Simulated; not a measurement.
MgB₂ in space group P6/mmm (No. 191; Mg on 1a, B on 2d), LDA in a plane-wave PAW code, all energies at zero smearing, with the estimated change up to a 700 eV cutoff added, with one set of potentials and settings (totals compare only within such a set). Cell of 3 atoms (1 Mg, 2 B): -2201.604 eV.

| element | reference phase | E (eV/atom) |
|---|---|---|
| Mg | P6_3/mmc, 2 atoms in the cell | -1901.6031 |
| B | R-3m, 12 atoms in the cell | -149.7758 |

Formation energy per atom, worked out: (-2201.604 − 1×(-1901.6031) − 2×(-149.7758))/3 = -0.150 eV/atom (-14 kJ per mol of atoms), at 0 K, without zero-point energy or fitted corrections.

Measured, for comparison: ΔH_f (eV/atom) -0.32 [room temperature; 298 K; as given in Amanda Wang, Ryan Kingsbury, Matthew McDermott et al., Scientific Reports (2021), doi:10.1038/s41598-021-94550-5] against -0.15. The calculation is for a static lattice.

The cell was relaxed with LDA under the symmetry of its start; of distortions, only those at the zone centre were tested. The references are the lowest solids computed at this level, not always the standard phases.

Potentials: the later of the program's two PAW sets.
